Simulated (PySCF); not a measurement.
# NH: from the state search to spectroscopic constants

One job finds the state of NH, follows it along the bond with each method and fits the curves.

Computed with PySCF 2.14.0. Level: H def2-TZVPP, N def2-TZVPP, no relativity.

### 1 Set-up

The job is set up so:

| Property | Result |
| --- | --- |
| atoms | H, N |
| charge | 0 |
| basis | H def2-TZVPP, N def2-TZVPP |
| Hamiltonian | no relativity |
| basis functions | 45 |
| electrons treated | 8 |
| masses in u | 1.0078, 14.0031 |
| levels | PBE0, PBE, r²SCAN, LDA, PBEsol, B2PLYP, revPBE, LC-ωPBE, HF, MP2, SCS-MP2, CCSD, CCSD(T) |
| grid | 80 radial by 434 angular points |
| occupations | held fixed by the projection of orbital angular momentum |
| dissociation limit | H + N, each in its ground configuration |
| starting distance in angstrom | 0.975 |
| values of 2S to try | 0, 2, 4 |

Started as:

```sh
OMP_NUM_THREADS=1 python dia.py task.json out
```

Further steps of the session: The PBE0 curve of the state that the search chose; Higher solutions at PBE0; PBE; r²SCAN (meta-GGA); LDA (local density); PBEsol; B2PLYP; revPBE (GGA); LC-ωPBE; UHF (mean field); Correlated methods on the Hartree–Fock reference.

What does the calculation give? Wanted: for each run, Re; ωe; De; μ.

As calculated:

Lowest PBE0 solution found, without spin–orbit coupling: ³Σ⁻ (triplet), unpaired electrons π ↑↑. State 2 has its PBE0 minimum 0.60 eV higher, as a spin-mixed determinant (⟨S²⟩ = 1.00), so this is no gap between pure states. The other levels ran on the lowest alone.

```csv
level,Re (Å),ωe (cm⁻¹),De (eV),μ (D)
UHF,1.020,3512,2.21,-1.68
UHF-MP2,1.031,3398,3.32,n/a
UHF-SCS-MP2,1.031,3393,3.47,n/a
UHF-CCSD,1.037,3300,3.41,n/a
UHF-CCSD(T),1.039,3271,3.45,n/a
LDA,1.055,3148,4.12,-1.57
PBE,1.051,3172,3.82,-1.52
PBEsol,1.054,3156,3.89,-1.54
revPBE,1.051,3164,3.74,-1.50
r²SCAN,1.041,3254,3.64,-1.56
PBE0,1.038,3312,3.68,-1.58
LC-ωPBE,1.036,3367,3.66,-1.64
B2PLYP,1.036,3316,3.65,-1.62
measured,1.03621,3282.27,n/a,n/a
```

De is counted to H + N in their ground configurations. A positive dipole means H(−)N(+).

Measured values: Huber and Herzberg, Constants of Diatomic Molecules, 1979.

Differences from the measured constants:

| level | Re (mÅ) | ωe (%) |
| --- | --- | --- |
| UHF | -16 | +7.0 |
| UHF-MP2 | -6 | +3.5 |
| UHF-SCS-MP2 | -5 | +3.4 |
| UHF-CCSD | 0 | +0.5 |
| UHF-CCSD(T) | +3 | -0.3 |
| LDA | +19 | -4.1 |
| PBE | +15 | -3.4 |
| PBEsol | +18 | -3.8 |
| revPBE | +15 | -3.6 |
| r²SCAN | +5 | -0.9 |
| PBE0 | +2 | +0.9 |
| LC-ωPBE | 0 | +2.6 |
| B2PLYP | 0 | +1.0 |

What this shows: Judged by the measured constants: best bond length UHF-CCSD and LC-ωPBE and B2PLYP (0 mÅ), worst LDA (+19 mÅ); best wavenumber UHF-CCSD(T) (-0.3 %), worst UHF (+7.0 %). Hartree–Fock makes the bond too short and too stiff against this reference, as it mostly does. PBE gives a bond that is too long and too soft, as GGAs tend to. Of the levels with a De here, UHF gives the least (2.21 eV) and LDA the most (4.12 eV).

Correlated steps freeze 1 core orbital. B2PLYP dipoles, levels and charges come from its SCF part alone.

**Sources of the measured values.**

From Huber and Herzberg, Constants of Diatomic Molecules, 1979, for the gas: bond length Re 1.03621 Å; harmonic wavenumber ωe 3282.27 cm⁻¹.
